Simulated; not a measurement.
Results of r²SCANh (PAW) for zinc-blende AgI (metastable phase).

Settings: plane-wave cutoff 520 eV, 8×8×8 k mesh, Fermi–Dirac smearing 0.01 eV, no spin polarisation, scalar-relativistic PAW data made under PBE.

A third-order Birch–Murnaghan fit to the energies gives V0 = 35.622 Å³/atom, B0 = 28.7 GPa, B′ = 5.3.

```tsv
V (Å³/atom)	P (GPa)
33.716	1.826
34.726	…
35.371	0.206
36.507	-0.661
37.397	…
```

Task: Estimate the withheld pressures from this fit; the answers are the runs' own values.

Result: 
- 34.726, P (GPa): 0.782
- 37.397, P (GPa): -1.229

The formula P = (3/2) B0 (x^(7/3) − x^(5/3)) [1 + (3/4)(B′ − 4)(x^(2/3) − 1)] with x = V0/V meets the computed pressures within 0.01 GPa when these rounded values are put in.

Measured, for comparison: equilibrium volume per atom 34.31 Å³/atom (temperature not stated, not corrected to a static lattice; as tabulated in Jana et al. (2018), arXiv:1803.03840). Computed (rounded) less measured: equilibrium volume per atom +3.8 %.

Spin–orbit coupling is not included.

Computed values are for the static lattice.
